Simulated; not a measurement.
# Chalcopyrite AgGaS2

Calculation: HSE06+SOC (PAW).

Settings: plane-wave cutoff 460 eV, 6×6×6 k mesh, Fermi–Dirac smearing 0.01 eV, PAW data made under PBE.

Cell (measured lattice):

AgGaS$_{2}$ is modelled in the tetragonal space group I-42d (No. 122), the chalcopyrite structure, Pearson symbol tI16. Conventional cell: a = b = 5.757 Å, c = 10.304 Å, α = β = γ = 90.00°. Ga on 4b is surrounded by 4 S at 2.300 Å (tetrahedral). Ag on 4a sees 4 S at 2.528 Å (tetrahedral). S on 8d sees 2 Ga at 2.300 Å and 2 Ag at 2.528 Å (tetrahedral). (Neighbours: up to the widest gap in distance over summed covalent radii, below 1.35, at either atom; cation-cation and far metal-metal contacts left out.)
(The calculation used a cell of 8 atoms; values per cell refer to that cell.)

```yaml
band_gap: 2.14 eV (direct)
```

Measured, for comparison: band gap 2.73 eV (temperature not stated, no zero-point or thermal correction, direct or pseudo-direct at Γ; as tabulated in Ghosh et al. (2024), arXiv:2401.16805). Computed (rounded) less measured: band gap -0.59 eV.

Note: cell and atoms aren't relaxed at this level (largest force component 0.39 eV/Å, pressure 0.8 GPa).

Computing time: roughly 2.1 core-hours.
